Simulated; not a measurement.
**Antifluorite Mg2Sn**

The numbers are results of r²SCAN0 (PAW), not measurements.

Run with plane-wave cutoff 520 eV, 6×6×6 k mesh, Fermi–Dirac smearing 0.01 eV, scalar-relativistic PAW data made under PBE.

Cell (relaxed at this level):

Mg₂Sn has the cubic space group Fm-3m (No. 225), Pearson symbol cF12. Conventional cell: a = 6.736 Å, b = 6.736 Å, c = 6.736 Å, α = 90.00°, β = 90.00°, γ = 90.00°. Mg on 8c has 4 Sn at 2.917 Å and 6 Mg at 3.368 Å. Sn on 4a has 8 Mg at 2.917 Å (cubic). (Neighbours: up to the widest gap in distance over summed covalent radii, below 1.35, at either atom.)
(The calculation used a cell of 3 atoms; values per cell refer to that cell.)

| Quantity | Result |
|---|---|
| bulk modulus B0 | 48.4 GPa |
| band gap | 1.03 eV (on the SCF k mesh) |
| smallest direct gap on the k points sampled | 3.00 eV |
| pressure derivative B′ of the bulk modulus | 4.0 |

Measured, for comparison: band gap 0.36 eV (temperature not stated, no zero-point or thermal correction, indirect, Γ–X; as tabulated in Ryu et al. (2019), arXiv:1905.06140).

Spin–orbit coupling is not included.

Computed values are for the static lattice.
